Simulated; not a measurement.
## How the band gap of HfO₂ (P2₁/c, No. 14) moves with the method

The reference, 5.7 eV (measured, temperature not stated, not corrected to a static lattice, sources range from 5.70 to 5.84; as tabulated in Choudhary et al. (2018), arXiv:1804.01032), is given for orientation. The levels below leave out spin–orbit coupling, which shifts this gap only a little.

| level (code) | value (eV) | cell (Å³/atom) |
|---|---|---|
| PBE-D3(BJ) | 4.04 | 11.63 |
| PBE-D4 | 4.05 | 11.65 |
| r²SCAN+rVV10 | ? | 11.42 |

Some entries are withheld; supply them.


- r²SCAN+rVV10, value (eV): 4.59

Computed values are for a static lattice. Levels without +SOC have no spin–orbit coupling; where heavier elements are present it shifts gaps, mostly down, and can invert bands.  PBE-D3(BJ), PBE-D4, r²SCAN+rVV10: the gap is read on the k mesh or supercell of the run alone and can be too large. PBE-D3(BJ), PBE-D4, r²SCAN+rVV10: the relaxation kept the start's symmetry, that of the monoclinic phase, which is the stable one at ambient conditions. Each level is taken at its own relaxed cell. The program's density-functional and Hartree–Fock values are scalar-relativistic unless marked +SOC, with PAW data made under PBE.
